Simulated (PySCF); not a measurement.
PySCF input (PW6B95/def2-TZVPD):

```python
from pyscf import gto, scf, dft

mol = gto.M(
    atom='''
    C     1.20714507   -0.43893973   -0.00256418
    C     0.11798946    0.57141053    0.00482199
    N    -1.24139525   -0.02687100   -0.00131228
    H     1.53582640   -0.90177310    0.91941065
    H     1.53745215   -0.88648962   -0.93147757
    H     0.18297362    1.22496543   -0.86746879
    H     0.18143178    1.21047070    0.88789918
    H    -1.35007526   -0.63365410    0.80545776
    H    -1.34864912   -0.62024710   -0.81818214
    ''',
    basis='def2-tzvpd',
    charge=0,
    spin=1,
    verbose=4,
)

mf = dft.UKS(mol, xc='pw6b95').density_fit(auxbasis='def2-universal-jkfit')
mf.grids.level = 3
mf.conv_tol = 1e-9
mf.max_cycle = 100
mf.max_memory = 1500
mf.kernel()
if not mf.converged:
    mf = mf.newton()
    mf.kernel(mf.make_rdm1())
for _ in range(2):
    mo, _, stable, _ = mf.stability(return_status=True)
    if stable:
        break
    mf.kernel(mf.make_rdm1(mo, mf.mo_occ))
mf.analyze()
```

Output:

```
PySCF version 2.14.0

[INPUT] verbose = 4
[INPUT] num. atoms = 9
[INPUT] num. electrons = 25
[INPUT] charge = 0
[INPUT] spin (= nelec alpha-beta = 2S) = 1
[INPUT] symmetry False subgroup None
[INPUT] Mole.unit = angstrom
[INPUT] Symbol           X                Y                Z      unit          X                Y                Z       unit  Magmom
[INPUT]  1 C      1.207145070000  -0.438939730000  -0.002564180000 AA    2.281173574919  -0.829475874891  -0.004845597934 Bohr   0.0
[INPUT]  2 C      0.117989460000   0.571410530000   0.004821990000 AA    0.222967764985   1.079809406393   0.009112240475 Bohr   0.0
[INPUT]  3 N     -1.241395250000  -0.026871000000  -0.001312280000 AA   -2.345897034836  -0.050778830693  -0.002479849799 Bohr   0.0
[INPUT]  4 H      1.535826400000  -0.901773100000   0.919410650000 AA    2.902291270877  -1.704104185500   1.737434324508 Bohr   0.0
[INPUT]  5 H      1.537452150000  -0.886489620000  -0.931477570000 AA    2.905363493124  -1.675222594070  -1.760237498475 Bohr   0.0
[INPUT]  6 H      0.182973620000   1.224965430000  -0.867468790000 AA    0.345770029820   2.314849174760  -1.639278434708 Bohr   0.0
[INPUT]  7 H      0.181431780000   1.210470700000   0.887899180000 AA    0.342856374492   2.287458104811   1.677886276426 Bohr   0.0
[INPUT]  8 H     -1.350075260000  -0.633654100000   0.805457760000 AA   -2.551272488951  -1.197432706708   1.522094571306 Bohr   0.0
[INPUT]  9 H     -1.348649120000  -0.620247100000  -0.818182140000 AA   -2.548577474936  -1.172097148556  -1.546140164611 Bohr   0.0

nuclear repulsion = 76.1025206657334
number of shells = 69
number of NR pGTOs = 222
number of NR cGTOs = 165
basis = def2-tzvpd
ecp = {}

******** <class 'pyscf.df.df_jk.DFUKS'> ********
method = DFUKS
initial guess = minao
damping factor = 0
level_shift factor = 0
DIIS = <class 'pyscf.scf.diis.CDIIS'>
diis_start_cycle = 1
diis_space = 8
diis_damp = 0
SCF conv_tol = 1e-09
SCF conv_tol_grad = None
SCF max_cycles = 100
direct_scf = False
number electrons alpha = 13  beta = 12
XC library pyscf.dft.libxc version 7.1.2
    S. Lehtola, C. Steigemann, M. J. T. Oliveira, and M. A. L. Marques,  SoftwareX 7, 1–5 (2018)
XC functionals = pw6b95
    Y. Zhao and D. G. Truhlar,  J. Phys. Chem. A 109, 5656 (2005)
radial grids:
    Treutler-Ahlrichs [JCP 102, 346 (1995); DOI:10.1063/1.469408] (M4) radial grids

becke partition: Becke, JCP 88, 2547 (1988); DOI:10.1063/1.454033
pruning grids: <function nwchem_prune>
grids dens level: 3
symmetrized grids: False
atomic radii adjust function: <function treutler_atomic_radii_adjust>
small_rho_cutoff = 0
Set gradient conv threshold to 3.16228e-05
tot grids = 100992
******** <class 'pyscf.df.df.DF'> ********
auxbasis = def2-universal-jkfit
init E= -134.778472623317
  alpha nocc = 13  HOMO = -0.192834091590846  LUMO = -0.00815568941647839
[...]
  beta  nocc = 12  HOMO = -0.267477904608015  LUMO = -0.0655789902686124
  HOMO = -0.222655599107  LUMO = -0.0655789902686  gap/eV = 4.27427
Extra cycle  E= -134.717012336116  delta_E= -1.06e-11  |g|= 3.76e-06  |ddm|= 1.24e-05
converged SCF energy = -134.717012336116  <S^2> = 0.75445477  2S+1 = 2.0044498
uhf_internal: lowest eigs of H = [0.26791832 0.35890708 0.42106981]
<class 'pyscf.df.df_jk.DFUKS'> wavefunction is stable in the internal stability analysis
**** SCF Summaries ****
Total Energy =                        -134.717012336116056
Nuclear Repulsion Energy =              76.102520665733365
One-electron Energy =                 -330.972504807554401
Two-electron Energy =                  120.152971805704979
Two-electron Coulomb Energy =          140.328810381047219
DFT Exchange-Correlation Energy =      -20.175838575342240
HOMO-LUMO gap [eV] =                     4.274272237812752
**** MO energy ****
                             alpha | beta                alpha | beta
MO #1   energy= -14.4489308544108  | -14.4461740650411  occ= 1 | 1
MO #2   energy= -10.3189782594183  | -10.3199716055699  occ= 1 | 1
MO #3   energy= -10.2993589212497  | -10.2868962333815  occ= 1 | 1
MO #4   energy= -0.913773879289451 | -0.906332408701623 occ= 1 | 1
MO #5   energy= -0.753334623608993 | -0.732575517822241 occ= 1 | 1
MO #6   energy= -0.628229113075307 | -0.610736496054734 occ= 1 | 1
MO #7   energy= -0.522959238376643 | -0.520224222924178 occ= 1 | 1
MO #8   energy= -0.449183230036947 | -0.441941247354666 occ= 1 | 1
MO #9   energy= -0.448731925447093 | -0.440969064804236 occ= 1 | 1
MO #10  energy= -0.432676274266384 | -0.420877873779088 occ= 1 | 1
MO #11  energy= -0.367369031620207 | -0.364261170157079 occ= 1 | 1
MO #12  energy= -0.285464588697792 | -0.267477904608015 occ= 1 | 1
MO #13  energy= -0.222655599106957 | -0.0655789902686124 occ= 1 | 0
MO #14  energy= 0.00990516328975635 | 0.013236886095831  occ= 0 | 0
MO #15  energy= 0.0405528816047591 | 0.0423256427990331 occ= 0 | 0
MO #16  energy= 0.0428591976144497 | 0.0501420104657091 occ= 0 | 0
MO #17  energy= 0.0523675043719407 | 0.0534166071121782 occ= 0 | 0
MO #18  energy= 0.0957502390937205 | 0.098793638718681  occ= 0 | 0
MO #19  energy= 0.0983879267722491 | 0.0992399435542613 occ= 0 | 0
MO #20  energy= 0.107796866182945  | 0.109196988272038  occ= 0 | 0
MO #21  energy= 0.120286249101687  | 0.12203225797732   occ= 0 | 0
MO #22  energy= 0.139306402380448  | 0.14836859387222   occ= 0 | 0
MO #23  energy= 0.16067306183248   | 0.164323006753128  occ= 0 | 0
MO #24  energy= 0.172026738778809  | 0.172193269184475  occ= 0 | 0
MO #25  energy= 0.177798434490744  | 0.180748300093033  occ= 0 | 0
MO #26  energy= 0.181445351384546  | 0.183135776191859  occ= 0 | 0
MO #27  energy= 0.185863628140556  | 0.189467286583644  occ= 0 | 0
MO #28  energy= 0.191039059647014  | 0.193279931385759  occ= 0 | 0
MO #29  energy= 0.197506830133818  | 0.19795690662421   occ= 0 | 0
MO #30  energy= 0.234395756604869  | 0.241231084757092  occ= 0 | 0
MO #31  energy= 0.245696402425495  | 0.249791344436937  occ= 0 | 0
MO #32  energy= 0.262753003669397  | 0.267490783714578  occ= 0 | 0
MO #33  energy= 0.265162713640466  | 0.26843473640923   occ= 0 | 0
MO #34  energy= 0.286258766586969  | 0.290029660160164  occ= 0 | 0
MO #35  energy= 0.291443107679542  | 0.292365103112163  occ= 0 | 0
MO #36  energy= 0.30040020837112   | 0.30181231465494   occ= 0 | 0
MO #37  energy= 0.305593499402838  | 0.310389601039795  occ= 0 | 0
MO #38  energy= 0.314912990372183  | 0.31794521117802   occ= 0 | 0
MO #39  energy= 0.328205438388167  | 0.329079217751395  occ= 0 | 0
MO #40  energy= 0.331406095076653  | 0.336233525694273  occ= 0 | 0
MO #41  energy= 0.340394543937423  | 0.341240996479336  occ= 0 | 0
MO #42  energy= 0.34061978724762   | 0.344367700774594  occ= 0 | 0
MO #43  energy= 0.348951448218447  | 0.352325401534514  occ= 0 | 0
MO #44  energy= 0.353331561324964  | 0.355815009722688  occ= 0 | 0
MO #45  energy= 0.359222215743118  | 0.367499967793435  occ= 0 | 0
MO #46  energy= 0.382534792227648  | 0.383602118459558  occ= 0 | 0
MO #47  energy= 0.398547916418505  | 0.400126814121129  occ= 0 | 0
MO #48  energy= 0.4122911306509    | 0.413480724028689  occ= 0 | 0
MO #49  energy= 0.421644308574582  | 0.424013453060544  occ= 0 | 0
MO #50  energy= 0.423875370657896  | 0.426648169372796  occ= 0 | 0
MO #51  energy= 0.433936016527489  | 0.436723121510715  occ= 0 | 0
MO #52  energy= 0.452316606050991  | 0.453336219405273  occ= 0 | 0
MO #53  energy= 0.483538550432076  | 0.49444819166894   occ= 0 | 0
MO #54  energy= 0.490568698316618  | 0.500919932757351  occ= 0 | 0
MO #55  energy= 0.5102805082395    | 0.511531598118033  occ= 0 | 0
MO #56  energy= 0.516131878334849  | 0.526856080389841  occ= 0 | 0
MO #57  energy= 0.546857422602909  | 0.553152407764908  occ= 0 | 0
MO #58  energy= 0.557365539901598  | 0.565460828436756  occ= 0 | 0
MO #59  energy= 0.562155588239066  | 0.565703946949353  occ= 0 | 0
MO #60  energy= 0.607205200297175  | 0.610895261858307  occ= 0 | 0
MO #61  energy= 0.609147967364328  | 0.612945682464123  occ= 0 | 0
MO #62  energy= 0.655598474932428  | 0.659480792061399  occ= 0 | 0
MO #63  energy= 0.675134018262419  | 0.677196646847894  occ= 0 | 0
MO #64  energy= 0.688658367569279  | 0.691391324861323  occ= 0 | 0
MO #65  energy= 0.698543459388055  | 0.699647214924595  occ= 0 | 0
MO #66  energy= 0.710069064142787  | 0.718895341978362  occ= 0 | 0
MO #67  energy= 0.718938213953112  | 0.721246170961588  occ= 0 | 0
MO #68  energy= 0.733384781594361  | 0.736147081945502  occ= 0 | 0
MO #69  energy= 0.745978510241974  | 0.749324044809335  occ= 0 | 0
MO #70  energy= 0.772517839611172  | 0.775218976047781  occ= 0 | 0
MO #71  energy= 0.809062492305888  | 0.813714774246792  occ= 0 | 0
MO #72  energy= 0.832577709680728  | 0.835200851034937  occ= 0 | 0
MO #73  energy= 0.854254530078504  | 0.860418665572101  occ= 0 | 0
MO #74  energy= 0.85691904519363   | 0.866737580428487  occ= 0 | 0
MO #75  energy= 0.917448976318039  | 0.924176540739609  occ= 0 | 0
MO #76  energy= 0.921100961091362  | 0.9341733180617    occ= 0 | 0
MO #77  energy= 0.959416608851051  | 0.973100031938248  occ= 0 | 0
MO #78  energy= 1.01802171390313   | 1.03394348942095   occ= 0 | 0
MO #79  energy= 1.03962099316571   | 1.04195999940845   occ= 0 | 0
MO #80  energy= 1.12335408229041   | 1.12599353663568   occ= 0 | 0
MO #81  energy= 1.13016670820925   | 1.1396120492379    occ= 0 | 0
MO #82  energy= 1.18435201326015   | 1.19119216986002   occ= 0 | 0
MO #83  energy= 1.1988354203839    | 1.2201776298908    occ= 0 | 0
MO #84  energy= 1.25137474472553   | 1.25670967920352   occ= 0 | 0
MO #85  energy= 1.34337885347788   | 1.35421070898495   occ= 0 | 0
MO #86  energy= 1.45386242957485   | 1.45749112953871   occ= 0 | 0
MO #87  energy= 1.45864568982964   | 1.46115206850929   occ= 0 | 0
MO #88  energy= 1.55074700788609   | 1.56303083767724   occ= 0 | 0
MO #89  energy= 1.57955047590565   | 1.5804940013888    occ= 0 | 0
MO #90  energy= 1.65443836109334   | 1.6812909479748    occ= 0 | 0
MO #91  energy= 1.71367677727334   | 1.72406761115041   occ= 0 | 0
MO #92  energy= 1.74514394581074   | 1.74817352274347   occ= 0 | 0
MO #93  energy= 1.74594575787951   | 1.76437710153635   occ= 0 | 0
MO #94  energy= 1.77169808770252   | 1.77561134740256   occ= 0 | 0
MO #95  energy= 1.82861362919709   | 1.83463929295079   occ= 0 | 0
MO #96  energy= 1.83423976155918   | 1.83829903083443   occ= 0 | 0
MO #97  energy= 1.86088546320747   | 1.86738535369355   occ= 0 | 0
MO #98  energy= 1.87099265688006   | 1.87634710942593   occ= 0 | 0
MO #99  energy= 1.8907885216808    | 1.90745600013337   occ= 0 | 0
MO #100 energy= 1.94904365877151   | 1.95324491855509   occ= 0 | 0
MO #101 energy= 1.9667641308252    | 1.98151820181164   occ= 0 | 0
MO #102 energy= 2.06521820995102   | 2.07191044028142   occ= 0 | 0
MO #103 energy= 2.08627768958469   | 2.09363901565361   occ= 0 | 0
MO #104 energy= 2.14247493935038   | 2.14740462271937   occ= 0 | 0
```
